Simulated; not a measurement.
According to PBE (plane waves, PAW), IrO₂ in the rutile structure (P4_2/mnm) relaxes to a = 4.529 Å, c = 3.180 Å. Ir has 6 nearest neighbours from 1.98 Å (octahedral); O has 3 nearest neighbours from 1.98 Å (trigonal planar). Against the elements it lies at -0.78 eV/atom, with no fitted shifts.

Electronic character: metallic (no gap).

The bulk modulus is 261 GPa.

Measured, for comparison: a (Å) 4.505 [room temperature; as given in Zenji Hiroi, Progress in Solid State Chemistry (2015), arXiv:1503.02262] against 4.529; c (Å) 3.159 [room temperature; as given in Zenji Hiroi, Progress in Solid State Chemistry (2015), arXiv:1503.02262] against 3.180; ΔH_f (eV/atom) -0.84 [room temperature; 298 K; sources disagree; as given in arXiv:1811.08952] against -0.78. The calculation is for a static lattice.

Symmetry was held in the PBE relaxation. The run is not spin-polarised. The references are the lowest solids computed at this level, not always the standard phases (solids in place of the gases). Scalar-relativistic: spin–orbit coupling is off unless named, which matters more the heavier the elements.

Potentials: the later of the program's two PAW sets.
